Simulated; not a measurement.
**Bulk modulus B0 of some hcp solids**

Method: LDA (plane waves, PAW). References are measured values corrected to a static lattice.

Values in GPa.

```tsv
solid	reference	LDA	error (%)
hcp Re	369	405	+9.8
hcp Hf	110	120	+9.1
hcp Cd	53.8§ (50.7–53.8)	63.3	+17.7
hcp Tc	303	343	+13.2
hcp Os	425	448	+5.4
hcp Mg	38.6¶	39.7	+2.8
hcp Tl	37.4¶	42.5	+13.6
hcp Zn	69.7 (64.7–69.7)	?	?
hcp Co	193	273	+41
hcp Ti	108	127	+17.6
hcp Y	41.7 (37.3–41.7)	44.2	+6.0
hcp Ru	318 (318–336)	366	+15.1
```

Problem. Estimate the withheld LDA value.

Solution. The errors of the other rows run from +2.8 % to +41 %, with a median of +13.2 %; carried to the reference 69.7 it gives 78.9 GPa. The run gives 92.4 GPa (+33 %), +17.1 % from the estimate; the row was drawn at random, and such an estimate is rough. Over these 12 solids the mean error is +15.4 %, the mean absolute error 15.4 % (median 13.4 %), and the worst case hcp Co at +41 %; the value is too high in 12 of 12 cases.

All these references are brought to a static lattice.

Spin–orbit coupling is left out, also for the solids with elements from indium on (hcp Re, hcp Hf, hcp Os, hcp Tl); its size isn't shown.

§ marks references from which a value of another source on file, of any temperature and not printed here, differs by over 15 %.

¶ marks references of a special kind: hcp Mg, 38.6 GPa (measured, copied from a table, unchecked, extrapolated to 0 K and zero-point effects removed; as tabulated in Lejaeghere et al. (2013), arXiv:1204.2733); hcp Tl, 37.4 GPa (measured, copied from a table, unchecked, extrapolated to 0 K and zero-point effects removed; as tabulated in Lejaeghere et al. (2013), arXiv:1204.2733).

In the program's fits of the non-cubic solids, shape and atoms are relaxed at each volume.

Brackets give the range of the sources taken for a reference, where it is wide; it can hold other temperatures.

Differences are worked out from the printed values.

Each level is taken at its own relaxed cell. The program's density-functional and Hartree–Fock values are scalar-relativistic unless marked +SOC, with PAW data made under PBE.

The program's runs of these crystals have no spin polarisation, but for hcp Co.

Density-functional runs with spin start from parallel moments for hcp Co.

Not in this set, of the hcp solids with a reference value in our tables and a result at some level: 3 for sources at odds; 1 for a reference at room or unstated temperature. These can be a level's best or worst cases. Solids without a released value at any level aren't counted. Layered and molecular crystals are counted apart. The metals Ce to Yb are counted apart.

References as tabulated in doi:10.1021/acs.jctc.3c00612; Lejaeghere et al. (2013), arXiv:1204.2733.
